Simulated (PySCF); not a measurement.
# BH5S (SMILES [BH3-][SH2+]): levels of theory compared

We compute a comparison of 6 runs (B3LYP/STO-3G, M06-2X/STO-3G, PBE/STO-3G, PBE0/STO-3G, SVWN5/STO-3G, r2SCAN/STO-3G) of BH5S. Input form: a Python script.

The results are computed with PySCF 2.14.0.

### Step 1. The structure to begin with

BH5S: 7 atoms, total charge 0, spin state singlet. As SMILES, `[BH3-][SH2+]`. Geometry: relaxed at PBE0-D4/def2-TZVP.

Bond lengths: B1–S2 1.975 Å, B1–H3 1.207 Å, B1–H4 1.203 Å, B1–H5 1.207 Å, S2–H6 1.346 Å, S2–H7 1.346 Å. Angles: B1–S2–H6 103.7°, B1–S2–H7 103.7°, S2–B1–H3 100.3°, S2–B1–H4 107.0°, S2–B1–H5 100.3°, H6–S2–H7 92.5°, H3–B1–H4 116.2°, H3–B1–H5 113.7°, H4–B1–H5 116.2°.

### Step 2. A single-point energy at B3LYP/STO-3G (run 1)

start.xyz

```xyz
7
BH5S
B     -0.525600    -0.461500    -0.504300
S      0.568600     0.977600     0.290900
H     -1.623200     0.036400    -0.431500
H     -0.344400    -1.447600     0.159700
H     -0.075400    -0.482100    -1.624500
H      0.286000     0.903800     1.604900
H      1.775400     0.405500     0.458900
```

job.py

```python
from pyscf import gto, dft

mol = gto.Mole()
mol.atom = 'start.xyz'
mol.verbose = 4
mol.basis = 'sto-3g'
mol.max_memory = 1860
mol.build()

calc0 = dft.RKS(mol)
calc0.xc = 'b3lyp'
calc0.grids.level = 5
calc0.conv_tol = 1e-10
calc0.kernel()
if not calc0.converged:
    calc0 = calc0.newton().run(calc0.mo_coeff, calc0.mo_occ)

e_final = calc0.e_tot
print('E(%s) = %.9f' % ('B3LYP', e_final))
```

On the command line:

```bash
$ OMP_NUM_THREADS=1 python job.py
```

Output:

```text
PySCF version 2.14.0

[INPUT] num. atoms = 7
[INPUT] num. electrons = 26
[INPUT] charge = 0
[INPUT] spin (= nelec alpha-beta = 2S) = 0
[INPUT] symmetry False subgroup None
[INPUT] Mole.unit = angstrom
[INPUT] Symbol           X                Y                Z      unit          X                Y                Z       unit  Magmom
[INPUT]  1 B     -0.525600000000  -0.461500000000  -0.504300000000 AA   -0.993240051071  -0.872108606487  -0.952988884618 Bohr   0.0
[INPUT]  2 S      0.568600000000   0.977600000000   0.290900000000 AA    1.074498274428   1.847396259375   0.549721329636 Bohr   0.0
[INPUT]  3 H     -1.623200000000   0.036400000000  -0.431500000000 AA   -3.067403445394   0.068786030934  -0.815416822750 Bohr   0.0
[INPUT]  4 H     -0.344400000000  -1.447600000000   0.159700000000 AA   -0.650821677300  -2.735567537920   0.301789262093 Bohr   0.0
[INPUT]  5 H     -0.075400000000  -0.482100000000  -1.624500000000 AA   -0.142485349792  -0.911036964653  -3.069860089356 Bohr   0.0
[INPUT]  6 H      0.286000000000   0.903800000000   1.604900000000 AA    0.540461671626   1.707934471382   3.032821457314 Bohr   0.0
[INPUT]  7 H      1.775400000000   0.405500000000   0.458900000000 AA    3.355019761553   0.766283943511   0.867195318563 Bohr   0.0

nuclear repulsion = 54.7452153874435
number of shells = 13
number of NR pGTOs = 57
number of NR cGTOs = 19
basis = sto-3g
ecp = {}

******** <class 'pyscf.dft.rks.RKS'> ********
method = RKS
initial guess = minao
damping factor = 0
level_shift factor = 0
DIIS = <class 'pyscf.scf.diis.CDIIS'>
diis_start_cycle = 1
diis_space = 8
diis_damp = 0
SCF conv_tol = 1e-10
SCF conv_tol_grad = None
SCF max_cycles = 50
direct_scf = True
direct_scf_tol = 1e-13
XC library pyscf.dft.libxc version 7.0.0
    S. Lehtola, C. Steigemann, M. J.T. Oliveira, and M. A.L. Marques.,  SoftwareX 7, 1–5 (2018)
XC functionals = b3lyp
    P. J. Stephens, F. J. Devlin, C. F. Chabalowski, and M. J. Frisch.,  J. Phys. Chem. 98, 11623 (1994)
radial grids:
    Treutler-Ahlrichs [JCP 102, 346 (1995); DOI:10.1063/1.469408] (M4) radial grids

becke partition: Becke, JCP 88, 2547 (1988); DOI:10.1063/1.454033
pruning grids: <function nwchem_prune>
grids dens level: 5
symmetrized grids: False
atomic radii adjust function: <function treutler_atomic_radii_adjust>
small_rho_cutoff = 0
Set gradient conv threshold to 1e-05
Initial guess from minao.
tot grids = 203912
init E= -421.001144074141
  HOMO = -0.294023489807736  LUMO = 0.145333131224705  gap/eV = 11.95550
cycle= 1 E= -421.281862821607  delta_E= -0.281  |g|= 0.207  |ddm|= 2.72
  HOMO = -0.185994861567091  LUMO = 0.126695770150449  gap/eV = 8.50875
cycle= 2 E= -421.302652448067  delta_E= -0.0208  |g|= 0.103  |ddm|= 0.721
  HOMO = -0.224003402739887  LUMO = 0.149495114620018  gap/eV = 10.16341
cycle= 3 E= -421.30726732753  delta_E= -0.00461  |g|= 0.0169  |ddm|= 0.219
  HOMO = -0.224407471101696  LUMO = 0.155459960375788  gap/eV = 10.33672
cycle= 4 E= -421.30737552531  delta_E= -0.000108  |g|= 0.000875  |ddm|= 0.0285
  HOMO = -0.224418195540936  LUMO = 0.15506746722484  gap/eV = 10.32633
cycle= 5 E= -421.307375958361  delta_E= -4.33e-07  |g|= 0.000108  |ddm|= 0.00219
  HOMO = -0.224375707458495  LUMO = 0.155045392575578  gap/eV = 10.32457
cycle= 6 E= -421.307375963757  delta_E= -5.4e-09  |g|= 3.45e-05  |ddm|= 0.000272
  HOMO = -0.224374910316238  LUMO = 0.155049813850762  gap/eV = 10.32467
cycle= 7 E= -421.307375964239  delta_E= -4.82e-10  |g|= 5.13e-06  |ddm|= 6.64e-05
  HOMO = -0.224375487869258  LUMO = 0.155049294778785  gap/eV = 10.32467
cycle= 8 E= -421.307375964251  delta_E= -1.27e-11  |g|= 3.03e-07  |ddm|= 1.12e-05
  HOMO = -0.224375487057356  LUMO = 0.155049406405535  gap/eV = 10.32468
Extra cycle  E= -421.307375964251  delta_E=    0  |g|= 2e-07  |ddm|= 9.1e-07
converged SCF energy = -421.307375964251
E(B3LYP) = -421.307375964
```

Wall time 3.3 s (1 thread of Arm Neoverse V1, shared host); peak memory 0.2 GiB.

### Step 3. A single-point energy at M06-2X/STO-3G (run 2)

run.py

```python
from pyscf import gto, dft

molecule = gto.M(
    atom='''
B     -0.993240    -0.872109    -0.952989
S      1.074498     1.847396     0.549721
H     -3.067403     0.068786    -0.815417
H     -0.650822    -2.735568     0.301789
H     -0.142485    -0.911037    -3.069860
H      0.540462     1.707934     3.032821
H      3.355020     0.766284     0.867195
''',
    unit='bohr',
    verbose=4,
    max_memory=1860,
    basis='sto-3g',
)

mf = dft.RKS(molecule)
mf.xc = 'm06-2x'
mf.conv_tol = 1e-10
mf.grids.level = 5
mf.kernel()
if not mf.converged:
    mf = mf.newton().run(mf.mo_coeff, mf.mo_occ)

e_tot = mf.e_tot
print('E = %.10f Eh' % e_tot)
```

On the command line:

```bash
$ OMP_NUM_THREADS=1 python run.py
```

Output:

```text
PySCF version 2.14.0

[INPUT] num. atoms = 7
[INPUT] num. electrons = 26
[INPUT] charge = 0
[INPUT] spin (= nelec alpha-beta = 2S) = 0
[INPUT] symmetry False subgroup None
[INPUT] Mole.unit = bohr
[INPUT] Symbol           X                Y                Z      unit          X                Y                Z       unit  Magmom
[INPUT]  1 B     -0.525599972974  -0.461500208238  -0.504300061057 AA   -0.993240000000  -0.872109000000  -0.952989000000 Bohr   0.0
[INPUT]  2 S      0.568599854779   0.977599862745   0.290899825564 AA    1.074498000000   1.847396000000   0.549721000000 Bohr   0.0
[INPUT]  3 H     -1.623199764308   0.036399983630  -0.431500093797 AA   -3.067403000000   0.068786000000  -0.815417000000 Bohr   0.0
[INPUT]  4 H     -0.344400170765  -1.447600244522   0.159699861306 AA   -0.650822000000  -2.735568000000   0.301789000000 Bohr   0.0
[INPUT]  5 H     -0.075399814898  -0.482100018705  -1.624499952715 AA   -0.142485000000  -0.911037000000  -3.069860000000 Bohr   0.0
[INPUT]  6 H      0.286000173768   0.903799750555   1.604899758000 AA    0.540462000000   1.707934000000   3.032821000000 Bohr   0.0
[INPUT]  7 H      1.775400126181   0.405500029893   0.458899831424 AA    3.355020000000   0.766284000000   0.867195000000 Bohr   0.0

nuclear repulsion = 54.7452174295026
number of shells = 13
number of NR pGTOs = 57
number of NR cGTOs = 19
basis = sto-3g
ecp = {}

******** <class 'pyscf.dft.rks.RKS'> ********
method = RKS
initial guess = minao
damping factor = 0
level_shift factor = 0
DIIS = <class 'pyscf.scf.diis.CDIIS'>
diis_start_cycle = 1
diis_space = 8
diis_damp = 0
SCF conv_tol = 1e-10
SCF conv_tol_grad = None
SCF max_cycles = 50
direct_scf = True
direct_scf_tol = 1e-13
XC library pyscf.dft.libxc version 7.0.0
    S. Lehtola, C. Steigemann, M. J.T. Oliveira, and M. A.L. Marques.,  SoftwareX 7, 1–5 (2018)
XC functionals = m06-2x
    Y. Zhao and D. G. Truhlar.,  Theor. Chem. Acc. 120, 215 (2008)
    Y. Zhao and D. G. Truhlar.,  Theor. Chem. Acc. 120, 215 (2008)
radial grids:
    Treutler-Ahlrichs [JCP 102, 346 (1995); DOI:10.1063/1.469408] (M4) radial grids

becke partition: Becke, JCP 88, 2547 (1988); DOI:10.1063/1.454033
pruning grids: <function nwchem_prune>
grids dens level: 5
symmetrized grids: False
atomic radii adjust function: <function treutler_atomic_radii_adjust>
small_rho_cutoff = 0
Set gradient conv threshold to 1e-05
[... 1 set-up line as earlier in the session ...]
tot grids = 203912
init E= -421.013316661821
  HOMO = -0.303777423199145  LUMO = 0.18365802458866  gap/eV = 13.26379
cycle= 1 E= -421.274937265469  delta_E= -0.262  |g|= 0.199  |ddm|= 2.68
  HOMO = -0.251577462848885  LUMO = 0.194588213137637  gap/eV = 12.14079
cycle= 2 E= -421.297202534902  delta_E= -0.0223  |g|= 0.0527  |ddm|= 0.55
  HOMO = -0.284053106158497  LUMO = 0.208560030131742  gap/eV = 13.40469
cycle= 3 E= -421.298280571824  delta_E= -0.00108  |g|= 0.0129  |ddm|= 0.106
  HOMO = -0.283063570317322  LUMO = 0.21319873943421  gap/eV = 13.50399
cycle= 4 E= -421.298344746558  delta_E= -6.42e-05  |g|= 0.00086  |ddm|= 0.021
  HOMO = -0.283076191630422  LUMO = 0.213048940542124  gap/eV = 13.50025
cycle= 5 E= -421.298345204124  delta_E= -4.58e-07  |g|= 0.000227  |ddm|= 0.00233
  HOMO = -0.283038543597518  LUMO = 0.212972749038314  gap/eV = 13.49715
cycle= 6 E= -421.29834522719  delta_E= -2.31e-08  |g|= 3.35e-05  |ddm|= 0.000486
  HOMO = -0.283031369875761  LUMO = 0.21298009533858  gap/eV = 13.49716
cycle= 7 E= -421.298345227756  delta_E= -5.66e-10  |g|= 2.59e-06  |ddm|= 7.02e-05
  HOMO = -0.283032315219085  LUMO = 0.212980706425014  gap/eV = 13.49720
cycle= 8 E= -421.298345227762  delta_E= -5.23e-12  |g|= 1.96e-07  |ddm|= 9.67e-06
  HOMO = -0.283032272960646  LUMO = 0.212980768889284  gap/eV = 13.49720
Extra cycle  E= -421.298345227763  delta_E= -1.08e-12  |g|= 4.08e-08  |ddm|= 5.93e-07
converged SCF energy = -421.298345227763
E = -421.2983452278 Eh
```

Run time: 4.2 s. Hardware: 1 thread of Arm Neoverse V1, shared host; peak memory 0.21 GiB.

Runs 3 to 5 aren't shown in full; the table further down has their settings and results.

### Step 4. A single-point energy at r2SCAN/STO-3G (run 6)

start.xyz is that of step 2.

job.py

```python
from pyscf import gto, dft

mol = gto.Mole()
mol.atom = 'start.xyz'
mol.basis = 'sto-3g'
mol.charge = 0
mol.verbose = 3
mol.spin = 0
mol.max_memory = 1860
mol.build()

myscf = dft.RKS(mol)
myscf.xc = 'r2scan'
myscf.conv_tol = 1e-10
myscf.grids.level = 5
myscf.kernel()
if not myscf.converged:
    myscf = myscf.newton().run(myscf.mo_coeff, myscf.mo_occ)

e_final = myscf.e_tot
print('E = %.10f Eh' % e_final)
```

On the command line:

```bash
$ OMP_NUM_THREADS=1 python job.py
```

Output:

```text
converged SCF energy = -421.25796571863
E = -421.2579657186 Eh
```

Run time: 4.2 s. Hardware: 1 thread of Arm Neoverse V1, shared host; peak memory 0.21 GiB.

### Step 5. The series

| run | level | energy (Eh) | dipole moment (D) | HOMO energy (eV) | LUMO energy (eV) | wall time |
| --- | --- | --- | --- | --- | --- | --- |
| 1 | B3LYP/STO-3G | -421.307376 | 4.91 | -6.11 | 4.22 | 3.3 s |
| 2 | M06-2X/STO-3G | -421.298345 | 4.92 | -7.70 | 5.80 | 4.2 s |
| 3 | PBE/STO-3G | -421.052553 | 4.96 | -4.74 | 3.18 | 3 s |
| 4 | PBE0/STO-3G | -421.124781 | 4.98 | -6.28 | 4.61 | 3 s |
| 5 | SVWN5/STO-3G | -419.542846 | 5.03 | -4.49 | 3.38 | 2.1 s |
| 6 | r2SCAN/STO-3G | -421.257966 | 4.96 | -5.17 | 3.54 | 4.2 s |

### Step 6. What came out

| quantity | value |
| --- | --- |
| run 6: total energy | -421.25797 Eh |
| run 6: dipole moment | 4.96 D |
| run 6: HOMO energy | -5.17 eV |
| run 6: LUMO energy | 3.54 eV |
| run 6: HOMO–LUMO gap | 8.71 eV |

The dipole moment (its size) runs from 4.91 D (B3LYP/STO-3G) to 5.03 D (SVWN5/STO-3G). The HOMO–LUMO gap runs from 7.87 eV (SVWN5/STO-3G) to 13.50 eV (M06-2X/STO-3G). Totals of different functionals can't be ranked against each other. In runs 1, 2, 3, 4, 5, 6 the basis is minimal, so the values are rough. All runs together took 20 s, the longest 4.2 s.
